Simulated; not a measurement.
# AlSi (doublet): one geometry, many settings at distance Si1–Al2 = 3.828 Å, part 2 of 2

Gaussian basis; the settings change from run to run. The steps go on from the part before.

### 5 MRCISD+Q(5,6)/cc-pVDZ

in.yaml

```yaml
crystal:
  periodic: [false, false, false]
  atoms:
    - {symbol: Si, position_ang: [0.000000, 0.000000, 0.000000]}
    - {symbol: Al, position_ang: [0.000000, 0.000000, 3.828000]}
basis:
  gaussian: {orbitals: cc-pVDZ}
magnetization: {spin_polarized: false, initial_magnetization: 1}
correlation: {method: fic_mrcisd_q, electrons: outside_noble_gas, active_space: {window: {electrons: 5, orbitals: 6}, states: [{multiplicity: 2, weights: [1, 0.5, 0.5]}, {multiplicity: 4, weights: [1]}], root: 1}}
scf: {lower_state_search: off}
```

Command:

```bash
$ dft run in.yaml --threads 1 --pin off --events-out ev --progress --plain --max-ram 2393MiB
```

Log, shortened:

```text
Functional definition: HF
  name "HF"
  cite "Fock, Z. Phys. 61, 126 (1930) doi:10.1007/BF01340294"
  parent pbe
[...]
653 factors; integrals over basis functions are off by at most 1.0e-7 eV
[...]
mean field -14440.94936438 eV, -530.6951007140 hartree, gradient 2.9e-6 eV, S^2 0.750000; 0 other end points of the search recorded, 0 dependent functions left out
reference -14440.94936438 eV, -530.6951007140 hartree; 14, 13 occupied and 22, 23 virtual orbitals, 653 factors
state -14442.17005276 eV, -530.7399601846 hartree
state -14441.90616118 eV, -530.7302623477 hartree
state -14441.90616118 eV, -530.7302623477 hartree
contracted CI cycle   1: correlation 0.00000000 eV, 0.0000000000 hartree, residual 8.76e0 eV
contracted CI cycle   2: correlation -2.52774058 eV, -0.0928927530 hartree, residual 1.59e0 eV
[...]
contracted CI cycle   3: correlation -2.64598337 eV, -0.0972380953 hartree, residual 4.27e-1 eV
contracted CI cycle   4: correlation -2.65612343 eV, -0.0976107356 hartree, residual 2.00e-1 eV
contracted CI cycle   5: correlation -2.65831343 eV, -0.0976912167 hartree, residual 1.06e-1 eV
contracted CI cycle   6: correlation -2.65881019 eV, -0.0977094724 hartree, residual 3.92e-2 eV
contracted CI cycle   7: correlation -2.65886181 eV, -0.0977113694 hartree, residual 1.33e-2 eV
contracted CI cycle   8: correlation -2.65886765 eV, -0.0977115839 hartree, residual 4.21e-3 eV
contracted CI cycle   9: correlation -2.65886830 eV, -0.0977116077 hartree, residual 1.47e-3 eV
contracted CI cycle  10: correlation -2.65886840 eV, -0.0977116116 hartree, residual 7.47e-4 eV
state -14442.45879083 eV, -530.7505711127 hartree; corrected -14445.43187185 eV, -530.8598298250 hartree
Total energy: -14444.95586803 eV, -530.8423370075 hartree
Checks for a lower state left out: stability, starts, cluster_reference, orbital_swaps, neighbouring_geometries, increment
```

It took 3.7 s on 1 thread of Arm Neoverse N1, shared host.

From the report: 72 determinants; active occupations (of the averaged states) 1.92, 1.01, 1.01, 0.68, 0.19, 0.19.

### 6 CCSDT(Q)/def2-SVP

in.yaml

```yaml
crystal:
  periodic: [false, false, false]
  atoms:
    - {symbol: Si, position_ang: [0.000000, 0.000000, 0.000000]}
    - {symbol: Al, position_ang: [0.000000, 0.000000, 3.828000]}
basis:
  gaussian: {orbitals: def2-SVP, point_charges: [{charge: 0.50, position_ang: [4.221, -0.125, -0.064]}]}
magnetization: {spin_polarized: false, initial_magnetization: 1}
hamiltonian: {xc: {name: r2SCAN}}
correlation: {method: ccsdt_q, electrons: outside_noble_gas}
```

Launched as before.

Log, shortened:

```text
Functional definition: r2SCAN
  name "r2SCAN"
  cite "Furness, Kaplan, Ning, Perdew & Sun, J. Phys. Chem. Lett. 11, 8208 (2020) doi:10.1021/acs.jpclett.0c02405"
  cite "Furness, Kaplan, Ning, Perdew & Sun, J. Phys. Chem. Lett. 11, 9248 (2020) doi:10.1021/acs.jpclett.0c03077"
  parent r2scan
[...]
495 factors; integrals over basis functions are off by at most 1.4e-7 eV
[...]
mean field -14463.17015438 eV, -531.5116996845 hartree, gradient 4.1e-6 eV, S^2 0.750000; 12 other end points of the search recorded, 0 dependent functions left out
[...]
unrestricted determinant -14437.16666738 eV, -530.5560891632 hartree, S^2 1.7948
10 core orbitals not correlated: weight in the atoms' cores, before any rotation towards them, 1.000 or more for the frozen orbitals, at most 0.000 for the correlated occupied ones
reference -14435.93731775 eV, -530.5109113975 hartree; 4, 3 occupied and 22, 23 virtual orbitals, 495 factors
second order -2.85061013 eV of doubles, -0.20080201 eV of singles
cycle   1  -3.52128508 eV  change   -4.7e-1 eV  update   1.2e-1
[...]
cycle  43  -4.21941027 eV  change    1.1e-7 eV  update   4.2e-7
perturbative correction -0.01841440 eV, -0.0006767168 hartree
Total energy: -14440.17514242 eV, -530.6666485816 hartree
```

It took 24 s on 1 thread of Arm Neoverse N1, shared host.

From the report: correlation -4.2378 eV; T1 0.047; largest double amplitude 0.33. The orbitals are Kohn-Sham ones, so correlation energy and T1 don't compare with those on Hartree-Fock orbitals.

### 7 MP2 on ROHF/cc-pVDZ

in.yaml

```yaml
crystal:
  periodic: [false, false, false]
  atoms:
    - {symbol: Si, position_ang: [0.000000, 0.000000, 0.000000]}
    - {symbol: Al, position_ang: [0.000000, 0.000000, 3.828000]}
basis:
  gaussian: {orbitals: cc-pVDZ}
magnetization: {spin_polarized: false, initial_magnetization: 1}
correlation: {method: mp2, electrons: all}
scf: {lower_state_search: full}
```

Same command.

Log, shortened:

```text
Functional definition: HF
  name "HF"
  cite "Fock, Z. Phys. 61, 126 (1930) doi:10.1007/BF01340294"
  parent pbe
[...]
367 factors; integrals over basis functions are off by at most 6.5e-4 eV
[...]
mean field -14440.94936181 eV, -530.6951006194 hartree, gradient 2.8e-6 eV, S^2 0.750000; 21 other end points of the search recorded, 0 dependent functions left out
[...]
unrestricted determinant -14441.94681770 eV, -530.7317564472 hartree, S^2 1.8005
reference -14440.94936181 eV, -530.6951006194 hartree; 14, 13 occupied and 22, 23 virtual orbitals, 367 factors
second order -3.03044911 eV of doubles, -0.06264385 eV of singles
Total energy: -14444.04245477 eV, -530.8087696891 hartree
```

Wall time 3.2 s (1 thread of Arm Neoverse N1, shared host).

### 8 HF/STO-3G

in.yaml

```yaml
crystal:
  periodic: [false, false, false]
  atoms:
    - {symbol: Si, position_ang: [0.000000, 0.000000, 0.000000]}
    - {symbol: Al, position_ang: [0.000000, 0.000000, 3.828000]}
basis:
  gaussian: {orbitals: STO-3G}
magnetization: {spin_polarized: true, initial_magnetization: 1}
hamiltonian: {xc: hf}
output: {orbitals: {seedname: orbitals}}
```

Same command.

Log, shortened:

```text
Functional definition: HF
  name "HF"
  cite "Fock, Z. Phys. 61, 126 (1930) doi:10.1007/BF01340294"
  parent pbe
[...]
181 factors; integrals over basis functions are off by at most 1.4e-5 eV
[...]
mean field -14267.76817110 eV, -524.3308092471 hartree, gradient 9.0e-7 eV, S^2 1.751236; 7 other end points of the search recorded, 0 dependent functions left out
reference -14267.76817110 eV, -524.3308092471 hartree; 14, 13 occupied and 4, 5 virtual orbitals, 181 factors
Total energy: -14267.76817110 eV, -524.3308092471 hartree
```

Wall time 0.64 s (1 thread of Arm Neoverse N1, shared host).

From the report: ⟨S²⟩ of the determinant 1.751 (pure doublet: 0.75). The determinant is far from a pure spin state, so its energy mixes those of several spin states (harmless only where they are near-degenerate, as at dissociation).

### 9 CASCI(3,7)/cc-pVDZ

in.yaml

```yaml
crystal:
  periodic: [false, false, false]
  atoms:
    - {symbol: Si, position_ang: [0.000000, 0.000000, 0.000000]}
    - {symbol: Al, position_ang: [0.000000, 0.000000, 3.828000]}
basis:
  gaussian: {orbitals: cc-pVDZ}
magnetization: {spin_polarized: false, initial_magnetization: 1}
correlation: {active_space: {window: {electrons: 3, orbitals: 7}, fixed_orbitals: true, states: [{multiplicity: 2, weights: [0.5, 1, 0.5, 1]}, {multiplicity: 4, weights: [1]}]}}
scf: {lower_state_search: full}
```

Launched as before.

Log, shortened:

```text
Functional definition: HF
  name "HF"
  cite "Fock, Z. Phys. 61, 126 (1930) doi:10.1007/BF01340294"
  parent pbe
[...]
653 factors; integrals over basis functions are off by at most 1.0e-7 eV
[...]
mean field -14440.94936438 eV, -530.6951007140 hartree, gradient 2.9e-6 eV, S^2 0.750000; 22 other end points of the search recorded, 0 dependent functions left out
reference -14440.94936438 eV, -530.6951007140 hartree; 14, 13 occupied and 22, 23 virtual orbitals, 653 factors
state -14441.66722240 eV, -530.7214815094 hartree
state -14441.40589056 eV, -530.7118777417 hartree
state -14441.20335500 eV, -530.7044346969 hartree
state -14441.16923498 eV, -530.7031808094 hartree
state -14441.82614313 eV, -530.7273217388 hartree
Total energy: -14441.45913934 eV, -530.7138345983 hartree
```

Run time: 3.6 s. Hardware: 1 thread of Arm Neoverse N1, shared host.

From the report: 36 determinants; active occupations (of the averaged states) 1.20, 0.81, 0.59, 0.18, 0.15, 0.05, 0.00.

### 10 MRCISD+Q(3,3)/STO-3G

in.yaml

```yaml
crystal:
  periodic: [false, false, false]
  atoms:
    - {symbol: Si, position_ang: [0.000000, 0.000000, 0.000000]}
    - {symbol: Al, position_ang: [0.000000, 0.000000, 3.828000]}
basis:
  gaussian: {orbitals: STO-3G, point_charges: [{charge: -0.50, position_ang: [4.967, -0.400, -0.628]}]}
magnetization: {spin_polarized: false, initial_magnetization: 1}
correlation: {method: fic_mrcisd_q, electrons: all, active_space: {window: {electrons: 3, orbitals: 3}}}
```

The command is unchanged.

Log, shortened:

```text
Functional definition: HF
  name "HF"
  cite "Fock, Z. Phys. 61, 126 (1930) doi:10.1007/BF01340294"
  parent pbe
[...]
181 factors; integrals over basis functions are off by at most 1.4e-5 eV
[...]
mean field -14265.57560615 eV, -524.2502339717 hartree, gradient 7.3e-7 eV, S^2 0.750000; 25 other end points of the search recorded, 0 dependent functions left out
reference -14265.57560615 eV, -524.2502339717 hartree; 14, 13 occupied and 4, 5 virtual orbitals, 181 factors
state -14267.79744523 eV, -524.3318850516 hartree
contracted CI cycle   1: correlation 0.00000000 eV, 0.0000000000 hartree, residual 7.53e0 eV
contracted CI cycle   2: correlation -1.15282876 eV, -0.0423656754 hartree, residual 3.11e0 eV
contracted CI cycle   3: correlation -1.22501085 eV, -0.0450183183 hartree, residual 3.36e-1 eV
contracted CI cycle   4: correlation -1.22624226 eV, -0.0450635718 hartree, residual 5.57e-2 eV
contracted CI cycle   5: correlation -1.22630524 eV, -0.0450658862 hartree, residual 3.70e-2 eV
contracted CI cycle   6: correlation -1.22634786 eV, -0.0450674526 hartree, residual 2.46e-2 eV
contracted CI cycle   7: correlation -1.22637338 eV, -0.0450683905 hartree, residual 2.42e-2 eV
contracted CI cycle   8: correlation -1.22639232 eV, -0.0450690866 hartree, residual 1.71e-2 eV
contracted CI cycle   9: correlation -1.22640585 eV, -0.0450695837 hartree, residual 1.84e-2 eV
contracted CI cycle  10: correlation -1.22641215 eV, -0.0450698152 hartree, residual 9.29e-3 eV
contracted CI cycle  11: correlation -1.22641395 eV, -0.0450698815 hartree, residual 3.76e-3 eV
contracted CI cycle  12: correlation -1.22641425 eV, -0.0450698926 hartree, residual 1.85e-3 eV
state -14267.79744523 eV, -524.3318850516 hartree; corrected -14269.08741423 eV, -524.3792905382 hartree
Total energy: -14269.08741423 eV, -524.3792905382 hartree
```

Wall time 1.5 s (1 thread of Arm Neoverse N1, shared host).

From the report: 9 determinants; active occupations 1.33, 1.00, 0.67.

### 11 All runs side by side

Where basis and cores are those of an earlier FCI/cc-pVDZ run (-14445.2339 eV), and the state is the same kind, the miss against it is given. † marks a result that the program doubts.

| level | correlated | functions | energy (eV) | from FCI (meV) | time |
| --- | --- | --- | --- | --- | --- |
| CCSD(T) on ROHF/def2-SVP (beside a point charge) | outside noble gas | 36 | -14440.4417 |  | 14 s |
| NEVPT2(1,5)/cc-pVDZ † | outside noble gas | 36 | -14443.6602 | 1573.7 | 4.5 s |
| MRCISD+Q(5,3)/cc-pVDZ † | outside noble gas | 36 | -14445.2137 | 20.2 | 6.5 s |
| MRCISD+Q(5,6)/cc-pVDZ (excited root 1 of an average) | outside noble gas | 36 | -14444.9559 |  | 3.7 s |
| CCSDT(Q)/def2-SVP (beside a point charge, on r2SCAN orbitals) | outside noble gas | 36 | -14440.1751 |  | 24 s |
| MP2 on ROHF/cc-pVDZ | all | 36 | -14444.0425 |  | 3.2 s |
| HF/STO-3G |  | 18 | -14267.7682 |  | 0.64 s |
| CASCI(3,7)/cc-pVDZ (mean of several states) |  | 36 | -14441.4591 |  | 3.6 s |
| MRCISD+Q(3,3)/STO-3G (beside a point charge) | all | 18 | -14269.0874 |  | 1.5 s |

### 12 Outcome

What follows sums up all 2 parts.

| quantity | value |
| --- | --- |
| runs | 9 |
| quickest | HF/STO-3G, 0.64 s |
| slowest | CCSDT(Q)/def2-SVP (beside a point charge, on r2SCAN orbitals), 24 s |

Total energies in different bases, with other cores or another treatment of relativity can't be set against each other. CCSDT(Q)/def2-SVP (beside a point charge, on r2SCAN orbitals) took 37 times as long as HF/STO-3G; the jobs differ in more than the method. Among the correlated runs with a miss given, it spans +20 to +1574 meV.
